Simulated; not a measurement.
Zr3P: competing structures

Level of theory: DFT PBE, scalar-relativistic, plane waves, PAW. All cells share a 420 eV cutoff and Γ-centred k meshes spaced at most 0.3 Å⁻¹ (0.19 for metals, 2π included).

All energies are static (0 K, no zero-point motion). The comparison covers the computed candidates alone. For metals, differences of a few meV/atom aren't resolved. No run is spin-polarised.

| # | started from | space group | atoms | V (Å³/atom) | ΔE (meV/atom) | gap on mesh (eV) |
| --- | --- | --- | --- | --- | --- | --- |
| 1 | database cell | P4_2/n (No. 86) | 32 | 19.7 | 0 | 0.00 |
| 2 | Na3As type | P6_3/mmc (No. 194) | 8 | 19.7 | 426 | 0.00 |
| 3 | Cu3Au (L1_2) type | Pm-3m (No. 221) | 4 | 19.3 | 455 | 0.00 |
| 4 | TiAl3 (D0_22) type | I4/mmm (No. 139) | 4 | 19.7 | 534 | 0.00 |

The lowest structure: Space group P4_2/n (No. 86), tetragonal, a = 10.832 Å, c = 5.371 Å. Around Zr on Wyckoff site g (8 atoms of the primitive cell) lie 4 P at 2.75–2.84 Å and 8 Zr at 3.03–3.39 Å (next Zr at 3.68 Å); around Zr on Wyckoff site g (8 atoms of the primitive cell) lie 3 P at 2.69–2.86 Å and 10 Zr at 3.00–3.41 Å (next Zr at 4.02 Å); Zr on Wyckoff site g (8 atoms of the primitive cell) is coordinated by 2 P at 2.73–2.78 Å, 2 Zr at 2.97–3.00 Å and 10 Zr at 3.21–3.41 Å; P has 9 Zr at 2.69–2.86 Å. Its energy against the elements is -0.89 eV/atom. Energies over the elements count from the lowest elemental structures computed at the same level, with no empirical corrections.

```
Zr P
1.0
    10.83171    0.00000    0.00000
     0.00000   10.83171    0.00000
     0.00000    0.00000    5.37064
Zr P
24 8
Direct
  0.86289 0.02734 0.27845
  0.47266 0.36289 0.77845
  0.52734 0.63711 0.77845
  0.13711 0.97266 0.27845
  0.63711 0.47266 0.22155
  0.02734 0.13711 0.72155
  0.97266 0.86289 0.72155
  0.36289 0.52734 0.22155
  0.82075 0.28479 0.98452
  0.21521 0.32075 0.48452
  0.78479 0.67925 0.48452
  0.17925 0.71521 0.98452
  0.67925 0.21521 0.51548
  0.28479 0.17925 0.01548
  0.71521 0.82075 0.01548
  0.32075 0.78479 0.51548
  0.41511 0.89254 0.03805
  0.60746 0.91510 0.53805
  0.39254 0.08489 0.53805
  0.58490 0.10746 0.03805
  0.08489 0.60746 0.46195
  0.89254 0.58490 0.96195
  0.10746 0.41511 0.96195
  0.91510 0.39254 0.46195
  0.29366 0.54094 0.71302
  0.95906 0.79366 0.21302
  0.04094 0.20634 0.21302
  0.70634 0.45906 0.71302
  0.20634 0.95906 0.78698
  0.54094 0.70634 0.28698
  0.45906 0.29366 0.28698
  0.79366 0.04094 0.78698
```

The second: Space group P6_3/mmc (No. 194), hexagonal, a = 4.722 Å, c = 8.161 Å. Zr on Wyckoff site b (2 atoms of the primitive cell) is coordinated by 3 P at 2.73 Å and 6 Zr at 3.07 Å; Zr on Wyckoff site f (4 atoms of the primitive cell) is coordinated by 1 P at 2.66 Å, 7 Zr at 2.84–3.07 Å and 3 P at 3.07 Å; P has 5 Zr at 2.66–2.73 Å and 6 Zr at 3.07 Å.

Timing: 9 of the runs behind this (inputs of 2 to 32 atoms) took 5.6 s to 7.4 min of wall time each (median 69 s), on 1 to 4 threads of AMD EPYC 7R43 (Zen 3) or Arm Neoverse V1 (where recorded). Launch command of the longest: `dft run input.yaml --threads 4 --pin off --max-ram 10240MiB --backend cpu --events-out ev --progress --plain --runs-dir out`. Some hosts were shared, and the program was a development build.
